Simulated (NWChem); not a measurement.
# CHFO (formyl fluoride) at HF/3-21G, part 1 of 2

Aim: the vertical singlet–triplet gap of CHFO (formyl fluoride) at HF/3-21G, from 2 runs. 

The calculation is run with NWChem 7.3.0.

4 further runs of the same task are left out: 4 set aside as unsound or not needed. Runs told in other sessions of the task aren't counted.

**Experimental background.**

From NIST CCCBDB, for the gas: dipole moment 2.02 D.

The runs below are set against these values where they give the same quantity.

## Step 1: Starting point

CHFO: 4 atoms, total charge 0, spin state singlet. As SMILES, `O=CF`. The shape is that of a PBE0-D4/def2-TZVP optimisation.

Bond lengths: O1–C2 1.174 Å, C2–F3 1.336 Å, C2–H4 1.097 Å. Angles: O1–C2–F3 122.9°, O1–C2–H4 127.8°, F3–C2–H4 109.3°.

## Step 2: Energy and forces at HF/3-21G

m1.nw

```
start m1
title "CHFO"
memory 2200 mb
charge 0

geometry units angstrom noautosym nocenter noautoz
  O    -0.889340    0.201180    0.827740
  C    -0.046400    0.067520    0.021620
  F     0.585200   -1.091810   -0.181820
  H     0.350540    0.823120   -0.667550
end

basis spherical bse
  * library 3-21G
end

scf
  thresh 1e-08
  maxiter 80
  print medium
end

task scf gradient
```

Started as:

```sh
nwchem m1.nw > m1.out
```

Standard output:

```text
Northwest Computational Chemistry Package (NWChem) 7.3.0
             --------------------------------------------------------

           Job information
           ---------------

    nwchem branch   = 7.3.0
    use scalapack   = T
    input           = m1.nw
    prefix          = m1.
    data base       = ./m1.db
    status          = startup
    nproc           =        1

           Memory information
           ------------------

    heap     =     72089596 doubles =      550.0 Mbytes
    stack    =     72089601 doubles =      550.0 Mbytes
    global   =    144179200 doubles =     1100.0 Mbytes (distinct from heap & stack)
    total    =    288358397 doubles =     2200.0 Mbytes
    verify   = yes
    hardfail = no

           Directory information
           ---------------------

  0 permanent = .
  0 scratch   = .

                                NWChem Input Module
                                -------------------

                                       CHFO
                                       ----

 Scaling coordinates for geometry "geometry" by  1.889725989
 (inverse scale =  0.529177249)

                             Geometry "geometry" -> ""
                             -------------------------

 Output coordinates in angstroms (scale by  1.889725989 to convert to a.u.)

  No.       Tag          Charge          X              Y              Z
 ---- ---------------- ---------- -------------- -------------- --------------
    1 O                    8.0000    -0.88934000     0.20118000     0.82774000
    2 C                    6.0000    -0.04640000     0.06752000     0.02162000
    3 F                    9.0000     0.58520000    -1.09181000    -0.18182000
    4 H                    1.0000     0.35054000     0.82312000    -0.66755000

      Atomic Mass
      -----------

      O                 15.994910
      C                 12.000000
      F                 18.998400
      H                  1.007825

 Effective nuclear repulsion energy (a.u.)      67.6655086824

            Nuclear Dipole moment (a.u.)
            ----------------------------
        X                 Y               Z
 ---------------- ---------------- ----------------
    -3.3557376160   -13.2065579411     8.4049531767

            XYZ format geometry
            -------------------
     4
 geometry
 O                    -0.88934000     0.20118000     0.82774000
 C                    -0.04640000     0.06752000     0.02162000
 F                     0.58520000    -1.09181000    -0.18182000
 H                     0.35054000     0.82312000    -0.66755000

 ==============================================================================
                                internuclear distances
 ------------------------------------------------------------------------------
       center one      |      center two      | atomic units |  angstroms
 ------------------------------------------------------------------------------
    2 C                |   1 O                |     2.21851  |     1.17399
    3 F                |   2 C                |     2.52429  |     1.33580
    4 H                |   2 C                |     2.07306  |     1.09702
 ------------------------------------------------------------------------------
                         number of included internuclear distances:          3
 ==============================================================================

 ==============================================================================
                                 internuclear angles
 ------------------------------------------------------------------------------
        center 1       |       center 2       |       center 3       |  degrees
 ------------------------------------------------------------------------------
    1 O                |   2 C                |   3 F                |   122.88
    1 O                |   2 C                |   4 H                |   127.79
    3 F                |   2 C                |   4 H                |   109.33
 ------------------------------------------------------------------------------
                            number of included internuclear angles:          3
 ==============================================================================

 Summary of "ao basis" -> "" (spherical)
 ------------------------------------------------------------------------------
       Tag                 Description            Shells   Functions and Types
 ---------------- ------------------------------  ------  ---------------------
 *                           3-21G                    on all atoms

                      Basis "ao basis" -> "ao basis" (spherical)
                      -----
  [basis functions not shown]

 Summary of "ao basis" -> "ao basis" (spherical)
 ------------------------------------------------------------------------------
       Tag                 Description            Shells   Functions and Types
 ---------------- ------------------------------  ------  ---------------------
 O                           3-21G                   5        9   3s2p
 C                           3-21G                   5        9   3s2p
 F                           3-21G                   5        9   3s2p
 H                           3-21G                   2        2   2s

                                 NWChem SCF Module
                                 -----------------

                                       CHFO

[... 40 lines left out ...]
         Quadratically convergent ROHF
[... 1 line left out ...]
 Convergence threshold     :          1.000E-08
[... 1 line left out ...]
 Final Fock-matrix accuracy:          1.000E-10
[... 11 lines left out ...]
       Final RHF  results
[... 2 lines left out ...]
         Total SCF energy =   -211.569779798546
      One-electron energy =   -426.464802150685
      Two-electron energy =    147.229513669739
 Nuclear repulsion energy =     67.665508682400
[... 3 lines left out ...]
             Final eigenvalues
[... 26 lines left out ...]
                       ROHF Final Molecular Orbital Analysis
[... 78 lines left out ...]
 Vector   13  Occ=0.000000D+00  E= 1.541527D-01
              MO Center= -2.6D-01,  8.0D-02,  2.3D-01, r^2= 1.4D+00
   Bfn.  Coefficient  Atom+Function         Bfn.  Coefficient  Atom+Function
  ----- ------------  ---------------      ----- ------------  ---------------
    16      0.479236  2 C  px                18      0.471553  2 C  pz
     7     -0.382528  1 O  px                 9     -0.376396  1 O  pz
    12      0.287352  2 C  px                14      0.282746  2 C  pz
[... 4 lines of this table left out ...]
              MO Center=  4.1D-01,  8.5D-01, -7.4D-01, r^2= 1.6D+00
   Bfn.  Coefficient  Atom+Function         Bfn.  Coefficient  Atom+Function
  ----- ------------  ---------------      ----- ------------  ---------------
    29     -1.874612  4 H  s                 15      1.713227  2 C  s
    18     -0.481612  2 C  pz                17      0.474743  2 C  py
    16      0.297221  2 C  px                24     -0.231677  3 F  s
[... 4 lines of this table left out ...]
              MO Center=  1.1D-01, -1.8D-01, -4.5D-02, r^2= 1.7D+00
   Bfn.  Coefficient  Atom+Function         Bfn.  Coefficient  Atom+Function
  ----- ------------  ---------------      ----- ------------  ---------------
    17      1.154860  2 C  py                24      0.881473  3 F  s
    16     -0.494134  2 C  px                29     -0.496448  4 H  s
    26      0.469055  3 F  py                 8     -0.403454  1 O  py
[... 4 lines of this table left out ...]
              MO Center= -2.7D-01,  1.6D-01,  2.1D-01, r^2= 2.1D+00
   Bfn.  Coefficient  Atom+Function         Bfn.  Coefficient  Atom+Function
  ----- ------------  ---------------      ----- ------------  ---------------
     6      1.714205  1 O  s                 18     -1.310363  2 C  pz
    16      1.276609  2 C  px                15     -1.112939  2 C  s
    29     -0.701918  4 H  s                  7      0.532091  1 O  px
[... 4 lines of this table left out ...]
              MO Center= -2.3D-02,  9.8D-02, -1.3D-02, r^2= 1.4D+00
   Bfn.  Coefficient  Atom+Function         Bfn.  Coefficient  Atom+Function
  ----- ------------  ---------------      ----- ------------  ---------------
    16     -0.751925  2 C  px                18     -0.739874  2 C  pz
    12      0.730489  2 C  px                14      0.718781  2 C  pz
    17     -0.279817  2 C  py                13      0.271839  2 C  py

 Vector   18  Occ=0.000000D+00  E= 9.272078D-01
              MO Center= -2.4D-02, -2.2D-01,  1.1D-01, r^2= 1.4D+00
   Bfn.  Coefficient  Atom+Function         Bfn.  Coefficient  Atom+Function
  ----- ------------  ---------------      ----- ------------  ---------------
    17      1.373278  2 C  py                13     -0.971370  2 C  py
    24      0.518130  3 F  s                 29     -0.515184  4 H  s
    18     -0.419177  2 C  pz                12      0.363461  2 C  px
[... 4 lines of this table left out ...]
              MO Center= -8.0D-03,  1.2D-01, -3.6D-02, r^2= 1.6D+00
   Bfn.  Coefficient  Atom+Function         Bfn.  Coefficient  Atom+Function
  ----- ------------  ---------------      ----- ------------  ---------------
    18      0.996516  2 C  pz                15     -0.781238  2 C  s
    16     -0.753797  2 C  px                28      0.689803  4 H  s
    14     -0.656751  2 C  pz                12      0.625232  2 C  px
[... 4 lines of this table left out ...]
              MO Center=  7.6D-02,  5.3D-01, -2.8D-01, r^2= 1.3D+00
   Bfn.  Coefficient  Atom+Function         Bfn.  Coefficient  Atom+Function
  ----- ------------  ---------------      ----- ------------  ---------------
    28      1.044546  4 H  s                 29     -0.934623  4 H  s
    14      0.573216  2 C  pz                12     -0.492420  2 C  px
    11      0.368024  2 C  s                  7     -0.282607  1 O  px
[... 4 lines of this table left out ...]
              MO Center=  3.9D-02,  3.8D-01, -1.8D-01, r^2= 1.4D+00
   Bfn.  Coefficient  Atom+Function         Bfn.  Coefficient  Atom+Function
  ----- ------------  ---------------      ----- ------------  ---------------
    15      2.283616  2 C  s                 11     -1.552549  2 C  s
    29     -1.333176  4 H  s                 17      0.522870  2 C  py
    18     -0.506375  2 C  pz                13     -0.315193  2 C  py
[... 4 lines of this table left out ...]
              MO Center= -8.6D-01,  1.7D-01,  8.1D-01, r^2= 9.1D-01
   Bfn.  Coefficient  Atom+Function         Bfn.  Coefficient  Atom+Function
  ----- ------------  ---------------      ----- ------------  ---------------
     7     -0.740489  1 O  px                 9     -0.728625  1 O  pz
     3      0.712249  1 O  px                 5      0.700837  1 O  pz
     8     -0.275561  1 O  py                 4      0.265052  1 O  py
    16      0.212291  2 C  px                18      0.208888  2 C  pz

 center of mass
 --------------
 x =  -0.13033158 y =  -0.62536586 z =   0.36896044

 moments of inertia (a.u.)
 ------------------
         103.514532454930          56.575398511177          47.843257738250
          56.575398511177         104.597237771446         -32.140261155615
          47.843257738250         -32.140261155615         135.177029220237

  Mulliken analysis of the total density
  --------------------------------------

    Atom       Charge   Shell Charges
 -----------   ------   -------------------------------------------------------
    1 O    8     8.51   1.99  0.43  2.08  1.53  2.48
    2 C    6     5.32   1.99  0.45  1.50  0.59  0.81
    3 F    9     9.38   1.99  0.45  2.46  1.55  2.94
    4 H    1     0.78   0.48  0.29

       Multipole analysis of the density wrt the origin
       ------------------------------------------------

     L   x y z        total         open         nuclear
     -   - - -        -----         ----         -------
     0   0 0 0     -0.000000      0.000000     24.000000

     1   1 0 0      0.449586      0.000000     -3.355738
[... 8 lines of this table left out ...]
     2   0 0 2    -12.288307      0.000000     22.237668

                              NWChem Gradients Module
                              -----------------------

                                       CHFO

  wavefunction    =   RHF

                         RHF ENERGY GRADIENTS

    atom               coordinates                        gradient
                 x          y          z           x          y          z
   1 O      -1.680609   0.380175   1.564202    0.008689  -0.001441  -0.008285
   2 C      -0.087683   0.127594   0.040856   -0.011357  -0.019550   0.018936
   3 F       1.105868  -2.063222  -0.343590   -0.004589   0.010303   0.000767
   4 H       0.662425   1.555471  -1.261487    0.007257   0.010688  -0.011418

                 ----------------------------------------
                 |  Time  |  1-e(secs)   |  2-e(secs)   |
                 ----------------------------------------
                 |  CPU   |       0.00   |       0.17   |
                 ----------------------------------------
                 |  WALL  |       0.00   |       0.17   |
                 ----------------------------------------

 Task  times  cpu:        0.6s     wall:        0.6s
 Total times  cpu:        0.6s     wall:        0.6s
```

Wall time 1.1 s (1 thread of Intel Xeon Platinum 8223CL at 3.00GHz (Skylake/Cascade Lake), shared host); peak memory 0.1 GiB.

(Continued in part 2 of 2.)
